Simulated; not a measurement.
# C2H (doublet): from Hartree-Fock to the top rungs at distance C1–H3 = 0.978 Å, 6-31G, part 2 of 2

Gaussian basis; 6-31G, core rule «outside noble gas», up to 2 orbitals frozen.

### Step 13. CASSCF and MRCISD+Q(relaxed), 9 electrons in 9 orbitals

in.yaml

```yaml
crystal:
  periodic: [false, false, false]
  atoms:
    - {symbol: C, position_ang: [0.000000, 0.000000, 0.074072]}
    - {symbol: C, position_ang: [0.000000, 0.000000, -1.126144]}
    - {symbol: H, position_ang: [0.000000, 0.000000, 1.052072]}
basis:
  gaussian: {orbitals: 6-31G}
magnetization: {spin_polarized: false, initial_magnetization: 1}
correlation: {method: fic_mrcisd_q_relaxed, electrons: outside_noble_gas, active_space: {window: {electrons: 9, orbitals: 9}, shells: [{species: C, l: s, shell: 2}, {species: C, l: p, shell: 2}, {species: H, l: s, shell: 1}]}}
```

Launch:

```
$ dft run in.yaml --threads 1 --pin off --events-out ev --progress --plain --max-ram 2393MiB
```

What it wrote, shortened:

```text
Functional definition: HF
  name "HF"
  cite "Fock, Z. Phys. 61, 126 (1930) doi:10.1007/BF01340294"
  parent pbe
[...]
444 factors; integrals over basis functions are off by at most 3.7e-8 eV
[...]
mean field -2070.84956237 eV, -76.1023177447 hartree, gradient 1.8e-6 eV, S^2 0.750000; 6 other end points of the search recorded, 0 dependent functions left out
reference -2070.84956237 eV, -76.1023177447 hartree; 7, 6 occupied and 13, 14 virtual orbitals, 444 factors
state -2074.76528080 eV, -76.2462177429 hartree
contracted CI cycle   1: correlation 0.00000000 eV, 0.0000000000 hartree, residual 8.70e0 eV
contracted CI cycle   2: correlation -1.18398767 eV, -0.0435107442 hartree, residual 1.95e0 eV
contracted CI cycle   3: correlation -1.23511966 eV, -0.0453898102 hartree, residual 5.89e-1 eV
contracted CI cycle   4: correlation -1.23937072 eV, -0.0455460340 hartree, residual 2.69e-1 eV
contracted CI cycle   5: correlation -1.24025282 eV, -0.0455784506 hartree, residual 1.17e-1 eV
contracted CI cycle   6: correlation -1.24044084 eV, -0.0455853599 hartree, residual 3.80e-2 eV
contracted CI cycle   7: correlation -1.24046240 eV, -0.0455861525 hartree, residual 1.89e-2 eV
contracted CI cycle   8: correlation -1.24046631 eV, -0.0455862962 hartree, residual 9.07e-3 eV
contracted CI cycle   9: correlation -1.24046743 eV, -0.0455863373 hartree, residual 4.27e-3 eV
contracted CI cycle  10: correlation -1.24046767 eV, -0.0455863461 hartree, residual 1.75e-3 eV
contracted CI cycle  11: correlation -1.24046771 eV, -0.0455863475 hartree, residual 7.57e-4 eV
state -2074.76528080 eV, -76.2462177429 hartree; corrected -2076.03355594 eV, -76.2928259948 hartree
Total energy: -2076.03355594 eV, -76.2928259948 hartree
Checks for a lower state left out: starts, orbital_swaps
```

It took 4.9 s on 1 thread of Arm Neoverse V2, shared host; peak memory 0.32 GiB.

From the report: 4,076 determinants; active occupations 1.98, 1.98, 1.91, 1.91, 1.00, 0.09, 0.09, 0.02, 0.01.

### Step 14. CASSCF and NEVPT2, 9 electrons in 9 orbitals

in.yaml

```yaml
crystal:
  periodic: [false, false, false]
  atoms:
    - {symbol: C, position_ang: [0.000000, 0.000000, 0.074072]}
    - {symbol: C, position_ang: [0.000000, 0.000000, -1.126144]}
    - {symbol: H, position_ang: [0.000000, 0.000000, 1.052072]}
basis:
  gaussian: {orbitals: 6-31G}
magnetization: {spin_polarized: false, initial_magnetization: 1}
correlation: {method: sc_nevpt2, electrons: outside_noble_gas, active_space: {window: {electrons: 9, orbitals: 9}, shells: [{species: C, l: s, shell: 2}, {species: C, l: p, shell: 2}, {species: H, l: s, shell: 1}]}}
```

Launched as before.

What it wrote:

```text
Functional definition: HF
  name "HF"
  cite "Fock, Z. Phys. 61, 126 (1930) doi:10.1007/BF01340294"
  parent pbe
  exchange = exact_x
  correlation = 0
444 factors; integrals over basis functions are off by at most 3.7e-8 eV
mean field evaluation 1: about -2069.4579 eV, gradient 1.5e1 eV
mean field evaluation 2: about -2069.4687 eV, gradient 1.5e1 eV
mean field evaluation 4: about -2070.8004 eV, gradient 3.2e0 eV
mean field evaluation 8: about -2070.8496 eV, gradient 3.2e-2 eV
mean field evaluation 16: about -2070.3879 eV, gradient 5.9e-2 eV
mean field -2070.84956237 eV, -76.1023177447 hartree, gradient 1.8e-6 eV, S^2 0.750000; 6 other end points of the search recorded, 0 dependent functions left out
reference -2070.84956237 eV, -76.1023177447 hartree; 7, 6 occupied and 13, 14 virtual orbitals, 444 factors
state -2074.76528080 eV, -76.2462177429 hartree
state -2074.76528080 eV, -76.2462177429 hartree; corrected -2075.69447191 eV, -76.2803648865 hartree
Total energy: -2075.69447191 eV, -76.2803648865 hartree
Checks for a lower state left out: starts, orbital_swaps
```

Run time: 2.3 s. Hardware: 1 thread of Arm Neoverse V2, shared host.

From the report: 4,076 determinants; active occupations 1.98, 1.98, 1.91, 1.91, 1.00, 0.09, 0.09, 0.02, 0.01.

### Step 15. Full CI

in.yaml

```yaml
crystal:
  periodic: [false, false, false]
  atoms:
    - {symbol: C, position_ang: [0.000000, 0.000000, 0.074072]}
    - {symbol: C, position_ang: [0.000000, 0.000000, -1.126144]}
    - {symbol: H, position_ang: [0.000000, 0.000000, 1.052072]}
basis:
  gaussian: {orbitals: 6-31G}
magnetization: {spin_polarized: false, initial_magnetization: 1}
correlation: {method: fci, electrons: outside_noble_gas}
```

The command is unchanged.

What it wrote, shortened:

```text
Functional definition: HF
  name "HF"
  cite "Fock, Z. Phys. 61, 126 (1930) doi:10.1007/BF01340294"
  parent pbe
[...]
444 factors; integrals over basis functions are off by at most 3.7e-8 eV
[...]
mean field -2070.84956237 eV, -76.1023177447 hartree, gradient 1.8e-6 eV, S^2 0.750000; 6 other end points of the search recorded, 0 dependent functions left out
[...]
determinant -2070.84956237 eV, -76.1023177447 hartree, with singles and doubles -2075.83884353 eV, -76.2856704458 hartree
determinant -2070.38796121 eV, -76.0853542152 hartree, with singles and doubles -2074.46188361 eV, -76.2350681020 hartree
2 core orbitals not correlated: weight in the atoms' cores, before any rotation towards them, 1.000 or more for the frozen orbitals, at most 0.000 for the correlated occupied ones
reference -2070.84956237 eV, -76.1023177447 hartree; 5, 4 occupied and 13, 14 virtual orbitals, 444 factors
state -2076.03558920 eV, -76.2929007156 hartree
Total energy: -2076.03558920 eV, -76.2929007156 hartree
```

Wall time 60 s (1 thread of Arm Neoverse V2, shared host); peak memory 0.75 GiB.

From the report: 6,551,776 determinants, symmetry A1.

### Step 16. How many determinants matter

Natural occupations of the FCI state about the gap (report; correlated orbitals 1 to 10): 1.978, 1.972, 1.901, 1.901, 0.999, 0.091, 0.091, 0.023, 0.012, 0.007. The count of effectively unpaired electrons, Σ n²(2 − n)², is 1.14; a single determinant of this spin has 1.

### Step 17. Misses and costs

The yardstick is full CI for this spin, exact in this basis with these frozen cores. Rows without a time come out of other runs: HF, MP2 and CCSD of CCSD(T), CCSDT of CCSDT(Q), CASSCF and MRCISD of the multireference runs. The times of RCCSD(T), UCCSD(T) include forces.

Differences are taken before rounding.

```tsv
method	energy from the lowest RHF (kcal/mol)	from FCI (kcal/mol)	time
RHF	0.00	+119.60	
UHF	-12.10	+107.50	
RMP2	-103.68	+15.92	
UMP2	-91.64	+27.96	
CISD	-106.67	+12.92	0.54 s
RCCSD	-115.17	+4.43	
UCCSD	-115.22	+4.37	
RCCSD(T)	-118.68	+0.91	0.54 s
UCCSD(T)	-118.26	+1.34	0.63 s
BCCD(T)	-118.63	+0.96	0.69 s
RCCSDT	-118.93	+0.67	
UCCSDT	-118.90	+0.69	
RCCSDT(Q)	-119.57	+0.02	3.3 s
UCCSDT(Q)	-119.43	+0.16	2.9 s
RCCSDTQ	-119.53	+0.07	30 s
CASSCF pair	-20.06	+99.53	
NEVPT2 pair	-105.82	+13.78	0.27 s
MRCISD pair	-110.41	+9.19	
MRCISD+Q pair	-118.46	+1.13	0.57 s
CASSCF valence	-90.30	+29.29	
NEVPT2 valence	-111.73	+7.87	2.3 s
MRCISD valence	-118.70	+0.89	
MRCISD+Q valence	-119.33	+0.27	4.4 s
MRCISD+Q(relaxed) valence	-119.55	+0.05	4.9 s
FCI	-119.60	0	60 s
```

Among the levels timed on like hardware and quicker than the yardstick, those that no quicker one beats, quickest first: NEVPT2 pair (0.27 s, +13.78 kcal/mol); RCCSD(T) (0.54 s, +0.91 kcal/mol); UCCSDT(Q) (2.9 s, +0.16 kcal/mol); RCCSDT(Q) (3.3 s, +0.02 kcal/mol).

### Step 18. Outcome

What follows sums up all 2 parts.

| quantity | value |
| --- | --- |
| FCI below the RHF energy | -5.1862 eV |
| RMP2 from FCI | +15.92 kcal/mol |
| UMP2 from FCI | +27.96 kcal/mol |
| RCCSD from FCI | +4.43 kcal/mol |
| RCCSD(T) from FCI | +0.91 kcal/mol |
| UCCSD(T) from FCI | +1.34 kcal/mol |
| RCCSDT(Q) from FCI | +0.02 kcal/mol |
| UCCSDT(Q) from FCI | +0.16 kcal/mol |
| NEVPT2 pair from FCI | +13.78 kcal/mol |
| MRCISD+Q pair from FCI | +1.13 kcal/mol |
| NEVPT2 valence from FCI | +7.87 kcal/mol |
| levels within 1 kcal/mol (43 meV) | RCCSD(T), BCCD(T), RCCSDT, UCCSDT, RCCSDT(Q), UCCSDT(Q), RCCSDTQ, MRCISD valence, MRCISD+Q valence, MRCISD+Q(relaxed) valence |
| T1 diagnostic | 0.030 |
| effectively unpaired electrons | 1.14 |

RCCSD(T) misses by +0.91 kcal/mol, 0.8 % of the correlation energy. One determinant dominates. Of the multireference levels listed MRCISD+Q(relaxed) valence comes nearest in total energy (+0.05 kcal/mol), which doesn't show that its space is the better one. These misses are within one basis, not against nature; the frozen cores of restricted and unrestricted runs differ, which can shift their rows.

For cost: RCCSDT(Q) gets within 0.02 kcal/mol in 3.3 s, where FCI took 60 s; the quickest level in the cost chart, NEVPT2 pair, takes 0.27 s and misses by 13.78 kcal/mol.
